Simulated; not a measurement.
Sb2Se3 in space group Pnma (No. 62; Pearson symbol oP20), the unnamed program at the PBE level (PAW), all energies at zero smearing, with the estimated change up to a 700 eV cutoff added, with one set of potentials and settings (totals compare only within such a set). Cell of 20 atoms (8 Sb, 12 Se): -117510.125 eV.

| element | reference phase | E (eV/atom) |
|---|---|---|
| Sb | R-3m, 2 atoms in the cell | -6484.4916 |
| Se | P3_121, 3 atoms in the cell | -5469.0798 |

Formation energy per atom, worked out: (-117510.125 − 8×(-6484.4916) − 12×(-5469.0798))/20 = -0.262 eV/atom (-25 kJ per mol of atoms), at 0 K, without zero-point energy or fitted corrections.

Measured, for comparison: ΔH_f (eV/atom) -0.26 [room temperature; 298 K; as given in Amanda Wang, Ryan Kingsbury, Matthew McDermott et al., Scientific Reports (2021), doi:10.1038/s41598-021-94550-5] against -0.26. The calculation is for a static lattice.

The PBE relaxation kept the symmetry of its start. A crystal of weakly bound chains computed without a dispersion correction: the cell and the soft elastic constants depend strongly on that. The references are the lowest solids computed at this level, not always the standard phases. Scalar-relativistic: spin–orbit coupling is off unless named, which matters more the heavier the elements.

Potentials: the later of the program's two PAW sets.
